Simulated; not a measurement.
# Al2 (singlet): one geometry, many settings

Aim: run Al2 (singlet) at one geometry under a spread of methods and options, and see what each costs and gives.

Method: the settings change from run to run; program: unnamed code, Gaussian basis.

15 further runs of the same task are left out: 4 that didn't finish, 11 set aside as unsound or not needed.

### 1 What is computed

The geometry is a PBE0/def2-TZVP stationary point (not a proven minimum) of the parent state, kept for this charge and spin.

2 atoms, charge 0, spin multiplicity 1.

Atoms are counted from 1 here; the program's logs count them from 0.

Bond lengths: Al1–Al2 2.479 Å.

### 2 BCCD on RHF/cc-pVTZ

The input, in.yaml:

```yaml
crystal:
  periodic: [false, false, false]
  atoms:
    - {symbol: Al, position_ang: [0.000000, 0.000000, 0.000000]}
    - {symbol: Al, position_ang: [0.000000, 0.000000, 2.478843]}
basis:
  gaussian: {orbitals: cc-pVTZ}
magnetization: {spin_polarized: false}
correlation: {method: bccd, electrons: outside_noble_gas, diis_vectors: 4}
```

The run is started by

```console
dft run in.yaml --threads 1 --pin off --events-out ev --progress --plain --max-ram 2393MiB
```

Log:

```text
Functional definition: HF
  name "HF"
  cite "Fock, Z. Phys. 61, 126 (1930) doi:10.1007/BF01340294"
  parent pbe
  exchange = exact_x
  correlation = 0
442 factors; integrals over basis functions are off by at most 9.7e-4 eV
mean field evaluation 1: about -13162.9563 eV, gradient 3.8e0 eV
mean field evaluation 2: about -13162.9576 eV, gradient 3.8e0 eV
mean field evaluation 4: about -13163.0810 eV, gradient 3.2e-1 eV
mean field evaluation 8: about -13163.0821 eV, gradient 3.9e-4 eV
mean field evaluation 16: about -13163.2792 eV, gradient 1.2e-1 eV
mean field evaluation 32: about -13163.0821 eV, gradient 1.7e-2 eV
mean field evaluation 64: about -13163.0808 eV, gradient 3.7e-1 eV
mean field evaluation 96: about -13163.2112 eV, gradient 1.3e0 eV
mean field evaluation 128: about -13163.2768 eV, gradient 1.7e-1 eV
mean field evaluation 160: about -13163.2322 eV, gradient 8.7e-2 eV
mean field evaluation 192: about -13163.0727 eV, gradient 1.0e0 eV
mean field -13163.28056401 eV, -483.7416383355 hartree, gradient 2.8e-6 eV, S^2 0.000000; 12 other end points of the search recorded, 0 dependent functions left out; unrestricted orbitals would lower it
mean field evaluation 224: about -13164.4013 eV, gradient 2.9e-4 eV
mean field evaluation 256: about -13163.2160 eV, gradient 8.5e-1 eV
mean field evaluation 288: about -13163.4350 eV, gradient 3.6e-1 eV
mean field evaluation 320: about -13163.9062 eV, gradient 3.9e0 eV
mean field evaluation 352: about -13163.9827 eV, gradient 7.0e-4 eV
mean field evaluation 384: about -13164.3971 eV, gradient 1.6e-1 eV
mean field evaluation 416: about -13164.2702 eV, gradient 1.8e-1 eV
mean field evaluation 448: about -13164.4008 eV, gradient 6.2e-2 eV
mean field evaluation 480: about -13164.2833 eV, gradient 6.9e-3 eV
determinant -13163.28056401 eV, -483.7416383355 hartree, with singles and doubles -13167.10057843 eV, -483.8820212761 hartree
determinant -13163.22951103 eV, -483.7397621729 hartree, with singles and doubles -13166.98953551 eV, -483.8779405240 hartree
determinant -13163.08212722 eV, -483.7343459179 hartree, with singles and doubles -13167.15720604 eV, -483.8841023022 hartree
determinant -13163.28056401 eV, -483.7416383355 hartree, with singles and doubles -13166.97125558 eV, -483.8772687490 hartree
determinant -13163.22951103 eV, -483.7397621729 hartree, with singles and doubles -13166.94032729 eV, -483.8761321553 hartree
determinant -13163.08212722 eV, -483.7343459179 hartree, with singles and doubles -13167.07382709 eV, -483.8810381825 hartree
mean field evaluation 512: about -13163.0821 eV, gradient 3.4e-6 eV
unrestricted determinant -13164.40126979 eV, -483.7828235130 hartree, S^2 1.2572
10 core orbitals not correlated: weight in the atoms' cores, before any rotation towards them, 1.000 or more for the frozen orbitals, at most 0.000 for the correlated occupied ones
reference -13163.08212722 eV, -483.7343459179 hartree; 3, 3 occupied and 55, 55 virtual orbitals, 442 factors
second order -3.25449755 eV of doubles, -0.00000000 eV of singles
cycle   1  -3.97594007 eV  change    1.6e-2 eV  update   7.8e-3
cycle   2  -3.97724970 eV  change   -1.3e-3 eV  update   1.8e-3
cycle   3  -3.97558463 eV  change    1.7e-3 eV  update   8.0e-4
cycle   4  -3.97523041 eV  change    3.5e-4 eV  update   3.5e-4
cycle   5  -3.97511991 eV  change    1.1e-4 eV  update   1.7e-4
cycle   6  -3.97511486 eV  change    5.0e-6 eV  update   7.3e-5
cycle   7  -3.97511640 eV  change   -1.5e-6 eV  update   4.2e-5
cycle   8  -3.97509475 eV  change    2.2e-5 eV  update   2.5e-5
cycle   9  -3.97508344 eV  change    1.1e-5 eV  update   1.3e-5
cycle  10  -3.97507038 eV  change    1.3e-5 eV  update   5.9e-6
cycle  11  -3.97506970 eV  change    6.8e-7 eV  update   2.3e-6
Total energy: -13167.05719692 eV, -483.8804270350 hartree
```

Run time: 5 s. Hardware: 1 thread of AMD EPYC 9R14, shared host.

From the report: correlation -3.9751 eV; largest double amplitude 0.15.

### 3 CCSDT(Q)/B on RHF/6-31G

The input, in.yaml:

```yaml
crystal:
  periodic: [false, false, false]
  atoms:
    - {symbol: Al, position_ang: [0.000000, 0.000000, 0.000000]}
    - {symbol: Al, position_ang: [0.000000, 0.000000, 2.478843]}
basis:
  gaussian: {orbitals: 6-31G, point_charges: [{charge: 1.00, position_ang: [4.185, 0.919, 0.586]}]}
magnetization: {spin_polarized: false}
correlation: {method: ccsdt_q_b, electrons: outside_noble_gas}
```

The command is unchanged.

Log:

```text
Functional definition: HF
  name "HF"
  cite "Fock, Z. Phys. 61, 126 (1930) doi:10.1007/BF01340294"
  parent pbe
  exchange = exact_x
  correlation = 0
489 factors; integrals over basis functions are off by at most 1.1e-7 eV
mean field evaluation 1: about -13162.1741 eV, gradient 3.5e0 eV
mean field evaluation 2: about -13162.1747 eV, gradient 3.5e0 eV
mean field evaluation 4: about -13162.3139 eV, gradient 6.7e-1 eV
mean field evaluation 8: about -13162.3875 eV, gradient 1.9e-1 eV
mean field evaluation 16: about -13162.1741 eV, gradient 3.5e0 eV
mean field evaluation 32: about -13162.3845 eV, gradient 4.8e-2 eV
mean field evaluation 64: about -13162.4183 eV, gradient 1.6e-1 eV
mean field evaluation 96: about -13161.4790 eV, gradient 1.0e0 eV
mean field evaluation 128: about -13162.3738 eV, gradient 2.1e-1 eV
mean field -13162.38456982 eV, -483.7087111560 hartree, gradient 8.3e-6 eV, S^2 0.000000; 10 other end points of the search recorded, 0 dependent functions left out; unrestricted orbitals would lower it
mean field evaluation 160: about -13162.8963 eV, gradient 2.9e-1 eV
determinant -13162.38456982 eV, -483.7087111560 hartree, with singles and doubles -13164.82065999 eV, -483.7982358187 hartree
determinant -13161.47633554 eV, -483.6753341619 hartree, with singles and doubles -13164.07360738 eV, -483.7707821415 hartree
determinant -13161.26754792 eV, -483.6676613585 hartree, with singles and doubles -13163.36902507 eV, -483.7448892192 hartree
10 core orbitals not correlated: weight in the atoms' cores, before any rotation towards them, 1.000 or more for the frozen orbitals, at most 0.000 for the correlated occupied ones
reference -13162.38456982 eV, -483.7087111560 hartree; 3, 3 occupied and 13, 13 virtual orbitals, 489 factors
second order -1.67303600 eV of doubles, -0.00000000 eV of singles
cycle   1  -2.10464751 eV  change   -4.3e-1 eV  update   1.0e-1
cycle   2  -2.42086054 eV  change   -3.2e-1 eV  update   5.5e-2
cycle   3  -2.48440641 eV  change   -6.4e-2 eV  update   3.3e-2
cycle   4  -2.51268713 eV  change   -2.8e-2 eV  update   2.4e-2
cycle   5  -2.54043217 eV  change   -2.8e-2 eV  update   1.7e-2
cycle   6  -2.53396068 eV  change    6.5e-3 eV  update   1.0e-2
cycle   7  -2.54064254 eV  change   -6.7e-3 eV  update   7.1e-3
cycle   8  -2.55171216 eV  change   -1.1e-2 eV  update   3.5e-3
cycle   9  -2.54805535 eV  change    3.7e-3 eV  update   1.3e-3
cycle  10  -2.54736861 eV  change    6.9e-4 eV  update   7.6e-4
cycle  11  -2.54769391 eV  change   -3.3e-4 eV  update   4.8e-4
cycle  12  -2.54803003 eV  change   -3.4e-4 eV  update   3.1e-4
cycle  13  -2.54822829 eV  change   -2.0e-4 eV  update   1.9e-4
cycle  14  -2.54823793 eV  change   -9.6e-6 eV  update   1.3e-4
cycle  15  -2.54826308 eV  change   -2.5e-5 eV  update   8.5e-5
cycle  16  -2.54828911 eV  change   -2.6e-5 eV  update   5.9e-5
cycle  17  -2.54828253 eV  change    6.6e-6 eV  update   4.6e-5
cycle  18  -2.54827335 eV  change    9.2e-6 eV  update   2.5e-5
cycle  19  -2.54826468 eV  change    8.7e-6 eV  update   1.7e-5
cycle  20  -2.54826304 eV  change    1.6e-6 eV  update   7.6e-6
cycle  21  -2.54826525 eV  change   -2.2e-6 eV  update   4.4e-6
cycle  22  -2.54826578 eV  change   -5.3e-7 eV  update   2.6e-6
cycle  23  -2.54826685 eV  change   -1.1e-6 eV  update   1.1e-6
cycle  24  -2.54826669 eV  change    1.7e-7 eV  update   4.6e-7
perturbative correction -0.01592070 eV, -0.0005850748 hartree
Total energy: -13164.94875720 eV, -483.8029433043 hartree
```

Wall time 0.51 s (1 thread of AMD EPYC 9R14, shared host).

From the report: correlation -2.5642 eV; T1 0.112; largest double amplitude 0.19.

### 4 CCSD on RHF/cc-pVTZ

The input, in.yaml:

```yaml
crystal:
  periodic: [false, false, false]
  atoms:
    - {symbol: Al, position_ang: [0.000000, 0.000000, 0.000000]}
    - {symbol: Al, position_ang: [0.000000, 0.000000, 2.478843]}
basis:
  gaussian: {orbitals: cc-pVTZ}
magnetization: {spin_polarized: false}
correlation: {method: ccsd, electrons: all}
output: {forces: true}
```

Same command.

Log:

```text
Functional definition: HF
  name "HF"
  cite "Fock, Z. Phys. 61, 126 (1930) doi:10.1007/BF01340294"
  parent pbe
  exchange = exact_x
  correlation = 0
442 factors; integrals over basis functions are off by at most 9.7e-4 eV
mean field evaluation 1: about -13162.9563 eV, gradient 3.8e0 eV
mean field evaluation 2: about -13162.9576 eV, gradient 3.8e0 eV
mean field evaluation 4: about -13163.0810 eV, gradient 3.2e-1 eV
mean field evaluation 8: about -13163.0821 eV, gradient 3.9e-4 eV
mean field evaluation 16: about -13163.2792 eV, gradient 1.2e-1 eV
mean field evaluation 32: about -13163.0821 eV, gradient 1.7e-2 eV
mean field evaluation 64: about -13163.0808 eV, gradient 3.7e-1 eV
mean field evaluation 96: about -13163.2112 eV, gradient 1.3e0 eV
mean field evaluation 128: about -13163.2768 eV, gradient 1.7e-1 eV
mean field evaluation 160: about -13163.2322 eV, gradient 8.7e-2 eV
mean field evaluation 192: about -13163.0727 eV, gradient 1.0e0 eV
mean field -13163.28056401 eV, -483.7416383355 hartree, gradient 2.8e-6 eV, S^2 0.000000; 12 other end points of the search recorded, 0 dependent functions left out; unrestricted orbitals would lower it
mean field evaluation 224: about -13164.4013 eV, gradient 2.9e-4 eV
mean field evaluation 256: about -13163.2160 eV, gradient 8.5e-1 eV
mean field evaluation 288: about -13163.4350 eV, gradient 3.6e-1 eV
mean field evaluation 320: about -13163.9062 eV, gradient 3.9e0 eV
mean field evaluation 352: about -13163.9827 eV, gradient 7.0e-4 eV
mean field evaluation 384: about -13164.3971 eV, gradient 1.6e-1 eV
mean field evaluation 416: about -13164.2702 eV, gradient 1.8e-1 eV
mean field evaluation 448: about -13164.4008 eV, gradient 6.2e-2 eV
mean field evaluation 480: about -13164.2833 eV, gradient 6.9e-3 eV
determinant -13163.28056401 eV, -483.7416383355 hartree, with singles and doubles -13170.58527369 eV, -484.0100814649 hartree
determinant -13163.22951103 eV, -483.7397621729 hartree, with singles and doubles -13170.47637476 eV, -484.0060795031 hartree
determinant -13163.08212722 eV, -483.7343459179 hartree, with singles and doubles -13170.64036148 eV, -484.0121059037 hartree
determinant -13163.28056401 eV, -483.7416383355 hartree, with singles and doubles -13170.46055823 eV, -484.0054982560 hartree
determinant -13163.22951103 eV, -483.7397621729 hartree, with singles and doubles -13170.42556682 eV, -484.0042123455 hartree
determinant -13163.08212722 eV, -483.7343459179 hartree, with singles and doubles -13170.56619417 eV, -484.0093803052 hartree
mean field evaluation 512: about -13163.0821 eV, gradient 3.4e-6 eV
unrestricted determinant -13164.40126979 eV, -483.7828235130 hartree, S^2 1.2572
reference -13163.08212722 eV, -483.7343459179 hartree; 13, 13 occupied and 55, 55 virtual orbitals, 442 factors
second order -6.76031167 eV of doubles, -0.00000000 eV of singles
cycle   1  -7.48406343 eV  change    3.5e-6 eV  update   2.7e-6
the calculation of the forces begins
Total energy: -13170.56619065 eV, -484.0093801760 hartree
Atom 0 at     0.000000     0.000000     0.000000 Å, force    -0.000000     0.000000    -0.401963 eV/Å
Atom 1 at     0.000000     0.000000     2.478843 Å, force     0.000000    -0.000000     0.401963 eV/Å
Dipole moment:    -0.000033     0.000000     0.000000 e Å
```

Wall time 13 s (1 thread of AMD EPYC 9R14, shared host).

From the report: correlation -7.4841 eV; T1 0.013; largest double amplitude 0.14.

### 5 CCSDT/6-31G*

The input, in.yaml:

```yaml
crystal:
  periodic: [false, false, false]
  atoms:
    - {symbol: Al, position_ang: [0.000000, 0.000000, 0.000000]}
    - {symbol: Al, position_ang: [0.000000, 0.000000, 2.478843]}
basis:
  gaussian: {orbitals: "6-31G*"}
magnetization: {spin_polarized: true, initial_magnetization: 0}
hamiltonian: {xc: {name: r2SCAN}}
correlation: {method: ccsdt, electrons: outside_noble_gas}
```

The command is unchanged.

Log:

```text
Functional definition: r2SCAN
  name "r2SCAN"
  cite "Furness, Kaplan, Ning, Perdew & Sun, J. Phys. Chem. Lett. 11, 8208 (2020) doi:10.1021/acs.jpclett.0c02405"
  cite "Furness, Kaplan, Ning, Perdew & Sun, J. Phys. Chem. Lett. 11, 9248 (2020) doi:10.1021/acs.jpclett.0c03077"
  parent r2scan
  parameter k0 = 0.174
  parameter k1 = 0.065
  parameter a1 = 4.9479
  exchange = r2scan_x(k0 = k0, k1 = k1, a1 = a1)
  correlation = r2scan_c
590 factors; integrals over basis functions are off by at most 9.5e-8 eV
mean field evaluation 1: about -13187.7730 eV, gradient 4.7e0 eV
mean field evaluation 2: about -13187.7670 eV, gradient 4.8e0 eV
mean field evaluation 4: about -13188.0226 eV, gradient 1.9e0 eV
mean field evaluation 8: about -13187.3306 eV, gradient 3.6e0 eV
mean field evaluation 16: about -13188.7780 eV, gradient 3.5e-2 eV
mean field evaluation 32: about -13188.7770 eV, gradient 1.8e-1 eV
mean field evaluation 64: about -13188.0572 eV, gradient 1.7e-6 eV
mean field evaluation 96: about -13188.2574 eV, gradient 4.5e0 eV
mean field evaluation 128: about -13188.6472 eV, gradient 4.9e-1 eV
mean field evaluation 160: about -13188.7592 eV, gradient 5.0e-1 eV
mean field -13188.77801412 eV, -484.6786523439 hartree, gradient 2.2e-6 eV, S^2 1.009241; 14 other end points of the search recorded, 0 dependent functions left out
10 core orbitals not correlated: weight in the atoms' cores, before any rotation towards them, 1.000 or more for the frozen orbitals, at most 0.000 for the correlated occupied ones
reference -13162.35222213 eV, -483.7075224005 hartree; 3, 3 occupied and 25, 25 virtual orbitals, 590 factors
second order -2.62340787 eV of doubles, -0.10344438 eV of singles
cycle   1  -3.02998946 eV  change   -3.1e-1 eV  update   1.0e-1
cycle   2  -3.30747478 eV  change   -2.8e-1 eV  update   5.8e-2
cycle   3  -3.51833446 eV  change   -2.1e-1 eV  update   3.3e-2
cycle   4  -3.52667260 eV  change   -8.3e-3 eV  update   1.8e-2
cycle   5  -3.54354569 eV  change   -1.7e-2 eV  update   1.6e-2
cycle   6  -3.55502064 eV  change   -1.1e-2 eV  update   1.5e-2
cycle   7  -3.57529128 eV  change   -2.0e-2 eV  update   1.4e-2
cycle   8  -3.65534948 eV  change   -8.0e-2 eV  update   1.2e-2
cycle   9  -3.66399108 eV  change   -8.6e-3 eV  update   5.8e-3
cycle  10  -3.67543028 eV  change   -1.1e-2 eV  update   2.7e-3
cycle  11  -3.67741360 eV  change   -2.0e-3 eV  update   1.2e-3
cycle  12  -3.67699558 eV  change    4.2e-4 eV  update   5.9e-4
cycle  13  -3.67761929 eV  change   -6.2e-4 eV  update   3.2e-4
cycle  14  -3.67659661 eV  change    1.0e-3 eV  update   1.9e-4
cycle  15  -3.67708136 eV  change   -4.8e-4 eV  update   1.1e-4
cycle  16  -3.67696255 eV  change    1.2e-4 eV  update   6.8e-5
cycle  17  -3.67691904 eV  change    4.4e-5 eV  update   3.0e-5
cycle  18  -3.67691360 eV  change    5.4e-6 eV  update   1.3e-5
cycle  19  -3.67690648 eV  change    7.1e-6 eV  update   8.7e-6
cycle  20  -3.67690688 eV  change   -4.0e-7 eV  update   5.4e-6
cycle  21  -3.67690564 eV  change    1.2e-6 eV  update   2.7e-6
cycle  22  -3.67690673 eV  change   -1.1e-6 eV  update   1.1e-6
cycle  23  -3.67690724 eV  change   -5.0e-7 eV  update   5.4e-7
WARN: the results are in doubt because among natural orbitals full CI differs from the method by +0.501 eV
Total energy: -13166.02912937 eV, -483.8426462491 hartree
In doubt: among natural orbitals full CI differs from the method by +0.501 eV
```

It took 15 s on 1 thread of AMD EPYC 9R14, shared host.

From the report: ⟨S²⟩ of the determinant 1.009 (pure singlet: 0.00); correlation -3.6769 eV; T1 0.012; largest double amplitude 0.68. The determinant is far from a pure spin state, so its energy mixes those of several spin states (harmless only where they are near-degenerate, as at dissociation). The orbitals are Kohn-Sham ones, so correlation energy and T1 don't compare with those on Hartree-Fock orbitals. The program marks this result as in doubt; its last lines say why.

### 6 All runs side by side

 † marks a result that the program doubts.

```tsv
level	correlated	functions	energy (eV)	time
BCCD on RHF/cc-pVTZ	outside noble gas	68	-13167.0572	5 s
CCSDT(Q)/B on RHF/6-31G (beside a point charge)	outside noble gas	26	-13164.9488	0.51 s
CCSD on RHF/cc-pVTZ	all	68	-13170.5662	13 s
CCSDT/6-31G* (on r2SCAN orbitals) †	outside noble gas	38	-13166.0291	15 s
```

### 7 Results

```
quantity                                                    value
    runs                                                        4
quickest  CCSDT(Q)/B on RHF/6-31G (beside a point charge), 0.51 s
 slowest                CCSDT/6-31G* (on r2SCAN orbitals) †, 15 s
```

What this shows: Total energies in different bases, with other cores or another treatment of relativity can't be set against each other. CCSDT/6-31G* (on r2SCAN orbitals) † took 29 times as long as CCSDT(Q)/B on RHF/6-31G (beside a point charge); the jobs differ in more than the method.
